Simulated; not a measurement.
In plane-wave PAW r²SCAN, CsPbBr3 in the cubic perovskite structure (Pm-3m) relaxes to a = 5.934 Å. Cs has 12 nearest neighbours from 4.20 Å (cuboctahedral); Pb has 6 nearest neighbours from 2.97 Å (octahedral). Its formation energy from the elements is -1.48 eV/atom, with no fitted shifts.

The Kohn–Sham gap is 2.03 eV (direct). The valence maximum lies at R and the conduction minimum at R. The screened hybrid HSE06 puts the gap at 2.22 eV. Gap from r²SCAN with spin–orbit coupling: 0.75 eV. The hole mass is 0.17 mₑ (isotropic).

The bulk modulus is 21.0 GPa. Bader charges are Cs +0.90, Pb +1.19, Br -0.70 e.

Measured, for comparison: a (Å) 5.874 [high temperature; as given in Roberto L. Moreira, Anderson Dias, Journal of Physics and Chemistry of Solids (2007), arXiv:cond-mat/0703451] against 5.934. The calculation is for a static lattice.

This is a known high-temperature phase of the composition, computed here at zero pressure and temperature. Symmetry was held in the r²SCAN relaxation; its stability against distortions is not shown here. The references are the lowest solids computed at this level, not always the standard phases. Scalar-relativistic: spin–orbit coupling is off unless named, which matters more the heavier the elements.

Potentials: the later of the program's two PAW sets.
